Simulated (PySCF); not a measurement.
# PN: a look at the electrons

Aim: take PN and analyse its density (charges, bond critical points, surface potential), localise its valence orbitals, compute its lowest excited states and measure its response to a uniform field.

Computed with PySCF 2.14.0. Level: levels as typed in each script, gas phase, geometry from GFN2-xTB.

### Step 1. The system as given

2 atoms, charge 0, spin multiplicity 1.

Bond lengths: N1–P2 1.458 Å.

Coordinates:

```xyz
2
NP
N     0.99438    0.00000    0.00000
P    -0.46405    0.00000    0.00000
```

### Step 2. Density, bond paths and surface potential (M06-2X/def2-svp)

File input.py:

```python
import numpy as np
from pyscf import gto, scf, dft
from pyscf.scf import atom_ks, atom_hf
from scipy.linalg import block_diag

def solve(mol, dm0=None, hcore=None):
    mf = (dft.UKS if mol.spin else dft.RKS)(mol, xc='m062x')
    mf.grids.level = 3
    mf = mf.density_fit(auxbasis='def2-universal-jkfit')
    mf.conv_tol, mf.max_cycle = 1e-8, 80
    if hcore is not None:
        mf.get_hcore = lambda *args: hcore
    mf.kernel(dm0)
    if not mf.converged:
        mf = mf.newton().run(mf.mo_coeff, mf.mo_occ, max_cycle=30)
    assert mf.converged, 'SCF not converged'
    return mf

mol = gto.M(atom='''
N      0.99438     0.00000     0.00000
P     -0.46405     0.00000     0.00000
''', basis='def2-svp', charge=0, spin=0, verbose=4)
mf = solve(mol)
mf.analyze()
# spherically averaged free atoms, for the promolecule
atm = atom_ks.get_atm_nrks(mol, xc='m062x')
pro = block_diag(*[(atm[a[0]][2] * atm[a[0]][3]) @ atm[a[0]][2].T for a in mol._atom])
np.savez('result.npz', e=mf.e_tot, c=mf.mo_coeff, occ=mf.mo_occ, eps=mf.mo_energy, pro=pro, dip=mf.dip_moment(verbose=0), s2=mf.spin_square()[0])
```

Launch:

```console
$ OMP_NUM_THREADS=1 python input.py
```

### Step 4. Localised orbitals (HF/cc-pvdz)

File input.py:

```python
import numpy as np
from pyscf import gto, scf, dft, lo
from pyscf.data.elements import chemcore

def solve(mol, dm0=None, hcore=None):
    mf = scf.UHF(mol) if mol.spin else scf.RHF(mol)
    mf = mf.density_fit(auxbasis='def2-universal-jkfit')
    mf.conv_tol, mf.max_cycle = 1e-8, 80
    if hcore is not None:
        mf.get_hcore = lambda *args: hcore
    mf.kernel(dm0)
    if not mf.converged:
        mf = mf.newton().run(mf.mo_coeff, mf.mo_occ, max_cycle=30)
    assert mf.converged, 'SCF not converged'
    return mf

mol = gto.M(atom='''
N      0.99438     0.00000     0.00000
P     -0.46405     0.00000     0.00000
''', basis='cc-pvdz', charge=0, spin=0, verbose=4)
mf = solve(mol)
occ_all = mf.mo_coeff[:, mf.mo_occ > 0]
occ = occ_all[:, chemcore(mol):]
loc = lo.ibo.ibo(mol, occ, iaos=lo.iao.iao(mol, occ_all))
fock, s = mf.get_fock(), mf.get_ovlp()
ortho = lo.orth_ao(mol, 'meta_lowdin')
ortho = lo.vec_lowdin(lo.iao.iao(mol, occ_all), s)
labels = lo.iao.reference_mol(mol).ao_labels(fmt=None)
vir = lo.vvo.livvo(mol, occ_all, mf.mo_coeff[:, mf.mo_occ == 0])
both = np.hstack([loc, vir])
p = (ortho.T @ s @ both) ** 2
pop = np.array([p[[l[0] == a for l in labels]].sum(0) for a in range(mol.natm)])
spd = np.array([[p[[l[0] == a and l[2][-1] == k for l in labels]].sum(0) for k in 'spd'] for a in range(mol.natm)])
eps = np.einsum('pi,pq,qi->i', both, fock, both)
for i in np.argsort(eps):
    top = np.argsort(-pop[:, i])[:3]
    print('%3d %s %9.4f Eh ' % (i + 1, 'occ' if i < loc.shape[1] else 'vir', eps[i]), '  '.join('%s%d %.3f' % (mol.atom_symbol(a), a + 1, pop[a, i]) for a in top))
np.savez('result.npz', c=both, nocc=loc.shape[1], pop=pop, spd=spd, eps=eps, e=mf.e_tot)
```

### Step 6. Excited states (HF/def2-tzvp)

File input.py:

```python
import numpy as np
from pyscf import gto, scf, dft, tdscf
from pyscf.scf import atom_ks, atom_hf
from scipy.linalg import block_diag

def solve(mol, dm0=None, hcore=None):
    mf = scf.UHF(mol) if mol.spin else scf.RHF(mol)
    mf = mf.density_fit(auxbasis='def2-universal-jkfit')
    mf.conv_tol, mf.max_cycle = 1e-8, 80
    if hcore is not None:
        mf.get_hcore = lambda *args: hcore
    mf.kernel(dm0)
    if not mf.converged:
        mf = mf.newton().run(mf.mo_coeff, mf.mo_occ, max_cycle=30)
    assert mf.converged, 'SCF not converged'
    return mf

mol = gto.M(atom='''
N      0.99438     0.00000     0.00000
P     -0.46405     0.00000     0.00000
''', basis='def2-tzvp', charge=0, spin=0, verbose=4)
mf = solve(mol)
td = mf.TDHF()
td.nstates, td.singlet, td.conv_tol = 6, True, 1e-5
td.kernel()
td.analyze()
x, y = np.array([p[0] for p in td.xy]), np.array([p[1] + 0 * p[0] for p in td.xy])
f, mu = td.oscillator_strength(), td.transition_dipole()
nto = [td.get_nto(state=i + 1, verbose=4) for i in range(len(td.e))]
# spherically averaged free atoms, for the promolecule
atm = scf.atom_hf.get_atm_nrhf(mol)
pro = block_diag(*[(atm[a[0]][2] * atm[a[0]][3]) @ atm[a[0]][2].T for a in mol._atom])
np.savez('result.npz', e=td.e, f=f, ok=td.converged, w=[n[0] for n in nto], nto=[n[1] for n in nto], x=x, y=y, c=mf.mo_coeff, occ=mf.mo_occ, eps=mf.mo_energy, pro=pro, mu=mu)
```

### Step 8. Response to an electric field (M06-2X/def2-svpd)

File input.py:

```python
import numpy as np
from pyscf import gto, scf, dft
from pyscf.scf import atom_ks, atom_hf
from scipy.linalg import block_diag

def solve(mol, dm0=None, hcore=None):
    mf = (dft.UKS if mol.spin else dft.RKS)(mol, xc='m062x')
    mf.grids.level = 3
    mf = mf.density_fit(auxbasis='def2-universal-jkfit')
    mf.conv_tol, mf.max_cycle = 1e-8, 80
    if hcore is not None:
        mf.get_hcore = lambda *args: hcore
    mf.kernel(dm0)
    if not mf.converged:
        mf = mf.newton().run(mf.mo_coeff, mf.mo_occ, max_cycle=30)
    assert mf.converged, 'SCF not converged'
    return mf

mol = gto.M(atom='''
N      0.99438     0.00000     0.00000
P     -0.46405     0.00000     0.00000
''', basis='def2-svpd', charge=0, spin=0, verbose=4)
field = np.array([0.008, 0.0, 0.0])  # atomic units
mol.set_common_orig(mol.atom_charges() @ mol.atom_coords() / mol.atom_charges().sum())
mf = solve(mol)
out = dict(dm0=mf.make_rdm1(), d0=mf.dip_moment(unit='AU'), e0=mf.e_tot)
for name, sign in (('p', 1), ('m', -1)):
    h = mf.get_hcore() + sign * np.einsum('x,xij->ij', field, mol.intor('int1e_r'))
    mi = solve(mol, mf.make_rdm1(), h)
    out.update({'dm' + name: mi.make_rdm1(), 'd' + name: mi.dip_moment(unit='AU'), 'e' + name: mi.e_tot})
# spherically averaged free atoms, for the promolecule
atm = atom_ks.get_atm_nrks(mol, xc='m062x')
pro = block_diag(*[(atm[a[0]][2] * atm[a[0]][3]) @ atm[a[0]][2].T for a in mol._atom])
np.savez('result.npz', pro=pro, **out)
```

(Steps that only read results are left out.)

**Question.** What will these runs give? Wanted: dipole moment; HOMO, LUMO; lowest singlet excitation; polarisability along the field.

**Answer**, as computed:

```
                                             quantity             value
                      dipole moment (M06-2X/def2-svp)            2.67 D
                         HOMO, LUMO (M06-2X/def2-svp)  -10.55, -0.79 eV
localised occupied orbitals above −45 eV (HF/cc-pvdz)                 5
             lowest singlet excitation (HF/def2-tzvp)           3.80 eV
    polarisability along the field (M06-2X/def2-svpd)        32.8 bohr³
```

At M06-2X/def2-svp: The highest Hirshfeld charge is on P2 (+0.27 e), the lowest on N1 (−0.27 e). A measured dipole moment of NP is 2.7514 D (Liu, Meijer, Perez-Rios, Phys. Chem. Chem. Phys. 22 (2020) 24191); the calculated 2.67 D misses it by -0.08 D. 2 values of this kind are on record in papers (2.751 to 2.7514 D); this one was drawn at random among those near their median. The geometry is from GFN2-xTB, and vibration is left out. The geometry was not optimised at these levels.

**Sources of the measured values.**

Liu, Meijer, Perez-Rios, Phys. Chem. Chem. Phys. 22 (2020) 24191 reports, for the gas of NP: dipole moment 2.7514 D.

Cost: 4 timed runs behind this (inputs of 2 atoms) took 0.75 to 6.8 s of wall time each, on one thread of Intel Xeon Platinum 8488C (Sapphire Rapids). The hosts were shared with other jobs.
